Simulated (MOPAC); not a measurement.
Job for MOPAC: PM3 on CH2 (SMILES [CH2]), 2S+1 = 3, a point of a bond scan (R = 1.078 Å).

```
PM3 1SCF PRECISE CHARGE=0 UHF MS=1 THREADS=1
CH2

C     -0.00036081 1     0.10309191 1     0.00000000 1
H     -0.99518589 1    -0.31276253 1     0.00000000 1
H      0.99735074 1    -0.30578891 1     0.00000000 1
```

Program output:

```
*******************************************************************************
 **                                                                           **
 **                              MOPAC v23.2.5                                **
 **                                                                           **
 *******************************************************************************
 ** MOPAC's Digital Object Identifier: https://doi.org/10.5281/zenodo.6511958 **
 **                                                                           **
 ** Please cite the open-source release paper for use of this MOPAC version:  **
 ** J. E. Moussa and J. J. P. Stewart (2026)                                  **
 ** MOPAC: An open-source semiempirical molecular orbital program             **
 ** J. Open Source Softw., 11(119), 8025, https://doi.org/10.21105/joss.08025 **
 *******************************************************************************

                              PM3 CALCULATION RESULTS

 *******************************************************************************
 *  PM3        - The PM3 Hamiltonian to be used
 *  UHF        - UNRESTRICTED HARTREE-FOCK CALCULATION
 *
 *
 *
 *                 CHARGE ON SYSTEM = 0
 *
 *
 *
 *  MS=        - IN MECI, MAGNETIC COMPONENT OF SPIN =  1.0
 *  PRECISE    - TIGHTER CRITERIA TO BE USED
 *  1SCF       - DO 1 SCF AND THEN STOP
 *  THREADS=1  - MULTI-THREADING NOT USED
 *  T=         - A TIME OF 172800.0 SECONDS REQUESTED
 *  DUMP=N     - RESTART FILE WRITTEN EVERY 7200.0 SECONDS REQUESTED
 *******************************************************************************
PM3 1SCF PRECISE CHARGE=0 UHF MS=1 THREADS=1
 CH2

   ATOM   CHEMICAL          X               Y               Z
  NUMBER   SYMBOL      (ANGSTROMS)     (ANGSTROMS)     (ANGSTROMS)

     1       C         -0.00036081  *   0.10309191  *   0.00000000  *
     2       H         -0.99518589  *  -0.31276253  *   0.00000000  *
     3       H          0.99735074  *  -0.30578891  *   0.00000000  *



          CARTESIAN COORDINATES

    NO.       ATOM           X           Y           Z

     1         C         -0.0004      0.1031      0.0000
     2         H         -0.9952     -0.3128      0.0000
     3         H          0.9974     -0.3058      0.0000

  H: (PM3): J. J. P. STEWART, J. COMP. CHEM. 10, 209 (1989).
  C: (PM3): J. J. P. STEWART, J. COMP. CHEM. 10, 209 (1989).

           Empirical Formula: C H2  =     3 atoms



      MOLECULAR POINT GROUP   :   C2v


          UHF CALCULATION, NO. OF ALPHA ELECTRONS =    4
                           NO. OF BETA  ELECTRONS =    2

 -------------------------------------------------------------------------------
 PM3 1SCF PRECISE CHARGE=0 UHF MS=1 THREADS=1
 CH2



     1SCF WAS SPECIFIED, SO BFGS WAS NOT USED
     SCF FIELD WAS ACHIEVED


                              PM3 CALCULATION
                                                       MOPAC v23.2.5 Linux




          FINAL HEAT OF FORMATION =         72.74715 KCAL/MOL =     304.37406 KJ/MOL


          COSMO AREA              =         52.34 SQUARE ANGSTROMS
          COSMO VOLUME            =         35.15 CUBIC ANGSTROMS

          IONIZATION POTENTIAL    =         10.418632 EV
          ALPHA SOMO LUMO (EV)    =        -10.419  3.088
          BETA  SOMO LUMO (EV)    =        -14.313  1.097
          NO. OF ALPHA ELECTRONS  =          4
          NO. OF BETA  ELECTRONS  =          2
          MOLECULAR WEIGHT        =         14.0268         POINT GROUP:  C2v

          MOLECULAR DIMENSIONS (Angstroms)

            Atom       Atom       Distance
            H     3    H     2     1.99255
            H     2    C     1     0.41237
            C     1    H     2     0.00000


          SCF CALCULATIONS        =          1





   ATOM   CHEMICAL          X               Y               Z
  NUMBER   SYMBOL      (ANGSTROMS)     (ANGSTROMS)     (ANGSTROMS)

     1       C         -0.00036081  *   0.10309191  *   0.00000000  *
     2       H         -0.99518589  *  -0.31276253  *   0.00000000  *
     3       H          0.99735074  *  -0.30578891  *   0.00000000  *

                             CARTESIAN COORDINATES

   1    C       -0.000360810     0.103091910     0.000000000
   2    H       -0.995185890    -0.312762530     0.000000000
   3    H        0.997350740    -0.305788910     0.000000000


           Empirical Formula: C H2  =     3 atoms



      MOLECULAR POINT GROUP   :   C2v


          ALPHA EIGENVALUES
 -26.48710 -15.08043 -11.25629 -10.41863   3.08822   4.57345


           BETA EIGENVALUES
 -23.47225 -14.31253   1.09696   1.68955   4.03883   5.73428


              NET ATOMIC CHARGES AND DIPOLE CONTRIBUTIONS

  ATOM NO.   TYPE          CHARGE      No. of ELECS.   s-Pop       p-Pop
    1          C          -0.192027        4.1920     1.35283     2.83920
    2          H           0.096013        0.9040     0.90399
    3          H           0.096013        0.9040     0.90399
 DIPOLE           X         Y         Z       TOTAL
 POINT-CHG.     0.001    -0.380     0.000     0.380
 HYBRID         0.001    -0.329    -0.000     0.329
 SUM            0.002    -0.709    -0.000     0.709


          ATOMIC ORBITAL ELECTRON POPULATIONS

     Atom    s        px        py        pz
    1  C   1.35283   0.96753   0.87167   1.00000
    2  H   0.90399
    3  H   0.90399


                    (SZ)    =    1.000000
                    (S**2)  =    2.025270


          ATOMIC ORBITAL SPIN POPULATIONS

    Atom   Total    s     px     py     pz
         Atomic
    1  C  2.1639  0.206  0.123  0.835  1.000
    2  H -0.0819 -0.082
    3  H -0.0819 -0.082

 **********************
 *                    *
 * JOB ENDED NORMALLY *
 *                    *
 **********************




 == MOPAC DONE ==
```

The run finished.

Cost: about 0.020 core-seconds (a rough figure).
